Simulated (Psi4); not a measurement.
# C3H3NO (oxazole): HSE06/def2-SVP

What is the vertical ionisation energy of C3H3NO (oxazole) at HSE06/def2-SVP? The job is set up through a Python script.

The calculation is run with Psi4 1.11.

1 further run of the same task is left out (set aside as unsound or not needed).

**The experiment to reproduce.**

From NIST CCCBDB, for the gas: dipole moment 1.5 D.

The results are compared with them further down.

## 1. Starting point

C3H3NO has 8 atoms, charge 0, and is taken as a singlet. SMILES: `c1cocn1`. The shape is that of a PBE0-D4/def2-TZVP optimisation.

Bond lengths: C1–C2 1.348 Å, C2–O3 1.358 Å, O3–C4 1.344 Å, C1–N5 1.382 Å, C4–N5 1.285 Å, C1–H6 1.078 Å, C2–H7 1.076 Å, C4–H8 1.079 Å. Some angles: C1–C2–O3 107.9°, C2–C1–N5 109.0°, C2–O3–C4 104.3°, O3–C4–N5 114.7°, C1–N5–C4 104.2°, C1–C2–H7 135.2°, O3–C2–H7 117.0°, C2–C1–H6 129.0°, N5–C1–H6 122.1°, O3–C4–H8 116.9°.

## 2. The energy at HSE06/def2-SVP

run.py reads:

```python
import psi4

psi4.set_memory('1600 MB')
psi4.set_num_threads(1)
psi4.core.set_output_file('run.log', False)

m = psi4.geometry("""
C     -0.061900     0.929600     0.395600
C      1.003400     0.196300     0.014100
O      0.543600    -0.991000    -0.459600
C     -0.792200    -0.904500    -0.335200
N     -1.214100     0.202900     0.162800
H     -0.086300     1.920900     0.818200
H      2.069100     0.345200     0.007300
H     -1.369200    -1.756600    -0.659100
symmetry c1
""")

psi4.set_options({
    'basis': 'def2-SVP',
    'reference': 'rks',
    'puream': True,
    'e_convergence': 1e-09,
    'd_convergence': 1e-08,
    'scf_type': 'pk',
    'dft_radial_points': 99,
    'dft_spherical_points': 590,
})

result, w = psi4.energy("hse06", return_wfn=True)
print(f'total energy {result:.8f} hartree = {result * 27.211386:.5f} eV')
```

The run is started by

```
python run.py
```

run.log:

```text
[...]
  Running in c1 symmetry.
[...]
  Nuclear repulsion =  164.211462562789649
[...]
  Multiplicity = 1
[...]
  Nalpha       = 18
  Nbeta        = 18
[...]
    Number of basis functions: 85
[...]
   @RKS iter   1:  -245.44713582235647    7.90033e-02   6.95393e-03 ADIIS/DIIS
[...]
   @RKS iter  12:  -245.63551964448860   -2.38742e-12   5.28371e-09 DIIS
[...]
    Orbital Energies [Eh]
    ---------------------
    Doubly Occupied:
       1A    -19.284200     2A    -14.376661     3A    -10.305122
       4A    -10.280594     5A    -10.249200     6A     -1.153224
       7A     -0.931572     8A     -0.776047     9A     -0.637093
      10A     -0.602937    11A     -0.554439    12A     -0.486388
      13A     -0.463745    14A     -0.431510    15A     -0.404568
      16A     -0.329090    17A     -0.291304    18A     -0.256259
[...]
  @RKS Final Energy:  -245.63551964448860
   => Energetics <=
    Nuclear Repulsion Energy =            164.2114625627896487
    One-Electron Energy =                -657.8240139302101852
    Two-Electron Energy =                 273.2884668964463799
    DFT Exchange-Correlation Energy =     -25.3114351735143757
    Empirical Dispersion Energy =           0.0000000000000000
    VV10 Nonlocal Energy =                  0.0000000000000000
    Total Energy =                       -245.6355196444885678
[...]
 Multipole Moments:
 ------------------------------------------------------------------------------------
     Multipole            Electronic (a.u.)      Nuclear  (a.u.)        Total (a.u.)
 ------------------------------------------------------------------------------------
 L = 1.  Multiply by 2.5417464519 to convert [e a0] to [Debye]
 Dipole X            :         -0.2247815            0.8217875            0.5970060
 Dipole Y            :         -0.9563791            0.8734873           -0.0828918
 Dipole Z            :         -0.3912963            0.3168133           -0.0744829
 Magnitude           :                                                    0.6073178
[...]
```

On the terminal:

```text
total energy -245.63551964 hartree = -6684.08294 eV
```

Wall time 39 s (1 thread of Intel Xeon at 2.70GHz, shared host); peak memory 0.86 GiB.

## 3. The doublet cation: energy and forces at UHSE06/def2-SVP

run.py reads:

```python
import psi4

psi4.set_memory('1600 MB')
psi4.set_num_threads(1)
psi4.core.set_output_file('psi4.out', False)

molecule = psi4.geometry("""
1 2
C     -0.061900     0.929600     0.395600
C      1.003400     0.196300     0.014100
O      0.543600    -0.991000    -0.459600
C     -0.792200    -0.904500    -0.335200
N     -1.214100     0.202900     0.162800
H     -0.086300     1.920900     0.818200
H      2.069100     0.345200     0.007300
H     -1.369200    -1.756600    -0.659100
units angstrom
symmetry c1
""")

psi4.set_options({
    'basis': 'def2-SVP',
    'reference': 'uks',
    'puream': True,
    'e_convergence': 1e-09,
    'd_convergence': 1e-08,
    'scf_type': 'pk',
    'dft_radial_points': 99,
    'dft_spherical_points': 590,
    'maxiter': 100,
})

e, wfn = psi4.gradient('hse06', return_wfn=True)
psi4.oeprop(wfn, 'MAYER_INDICES', 'MULLIKEN_CHARGES', 'LOWDIN_CHARGES')
print('gradient / Eh bohr^-1')
print(e.np.round(6))
print(f'energy = {wfn.energy():.10f} Eh')
```

The run is started by

```
python run.py
```

psi4.out (excerpt; [...] marks lines left out):

```text
[...]
  Running in c1 symmetry.
[...]
  Nuclear repulsion =  164.211462562789649
[...]
  Multiplicity = 2
[...]
  Nalpha       = 18
  Nbeta        = 17
[...]
    Number of basis functions: 85
[...]
   @UKS iter   1:  -245.18579194524668    3.40347e-01   5.03587e-03 ADIIS/DIIS
[...]
   @UKS iter  17:  -245.27607448982818    1.33866e-11   6.84692e-09 DIIS
[...]
   @S^2 Observed:                7.607032849E-01
[...]
  @UKS Final Energy:  -245.27607448982818
   => Energetics <=
    Nuclear Repulsion Energy =            164.2114625627896487
    One-Electron Energy =                -647.8364073520892816
    Two-Electron Energy =                 263.3978173102445339
    DFT Exchange-Correlation Energy =     -25.0489470107730199
    Empirical Dispersion Energy =           0.0000000000000000
    VV10 Nonlocal Energy =                  0.0000000000000000
    Total Energy =                       -245.2760744898281473
[...]
 Multipole Moments:
 ------------------------------------------------------------------------------------
     Multipole            Electronic (a.u.)      Nuclear  (a.u.)        Total (a.u.)
 ------------------------------------------------------------------------------------
 L = 1.  Multiply by 2.5417464519 to convert [e a0] to [Debye]
 Dipole X            :          0.0271841            0.8217875            0.8489716
 Dipole Y            :         -0.5558003            0.8734873            0.3176871
 Dipole Z            :         -0.2378683            0.3168133            0.0789450
 Magnitude           :                                                    0.9098957
[...]
  -Total Gradient:
     Atom            X                  Y                   Z
    ------   -----------------  -----------------  -----------------
       1        0.094928879164    -0.014270209989    -0.012291204288
       2       -0.038250914352     0.069955459200     0.032187787205
       3       -0.021885636044    -0.017586000750    -0.005995783551
       4       -0.010914439798     0.017246762211     0.008016306733
       5       -0.018131146563    -0.051333402901    -0.020599284784
       6        0.000166683832    -0.010509425729    -0.004472920179
       7       -0.012633401962    -0.002730283897    -0.000324912705
       8        0.006704064213     0.009229973943     0.003482241846
[...]
  Mulliken Charges: (a.u.)
   Center  Symbol    Alpha    Beta     Spin     Total
       1     C     3.06175  2.79212  0.26962  0.14613
[...]
```

Standard output:

```text
gradient / Eh bohr^-1
[[ 0.094929 -0.01427  -0.012291]
 [-0.038251  0.069955  0.032188]
 [-0.021886 -0.017586 -0.005996]
 [-0.010914  0.017247  0.008016]
 [-0.018131 -0.051333 -0.020599]
 [ 0.000167 -0.010509 -0.004473]
 [-0.012633 -0.00273  -0.000325]
 [ 0.006704  0.00923   0.003482]]
energy = -245.2760744898 Eh
```

Wall time 88 s (1 thread of Intel Xeon at 2.70GHz, shared host); peak memory 0.86 GiB.

## 4. What came out

Level: HSE06/def2-SVP.

```
                                          quantity          value
                      singlet C3H3NO: total energy  -245.63552 Eh
                     singlet C3H3NO: dipole moment         1.54 D
                       singlet C3H3NO: HOMO energy       -6.97 eV
                       singlet C3H3NO: LUMO energy       -0.37 eV
                     singlet C3H3NO: HOMO–LUMO gap        6.60 eV
                      doublet cation: total energy  -245.27607 Eh
doublet cation: HOMO energy (highest over α and β)      -14.88 eV
 doublet cation: LUMO energy (lowest over α and β)      -12.56 eV
                              doublet cation: ⟨S²⟩          0.761
          doublet cation: largest force on an atom     4.977 eV/Å
vertical ionisation energy (to the doublet cation)       9.781 eV
```

**Reading.** The vertical ionisation energy comes to 9.78 eV (226 kcal/mol). −ε(HOMO) before ionisation, 6.97 eV, is 2.81 eV below this ionisation energy. At HSE06/def2-SVP: Experiment gives 1.50 D for the dipole moment (NIST CCCBDB), so the computed value is 0.04 D (2.9 %) too high.
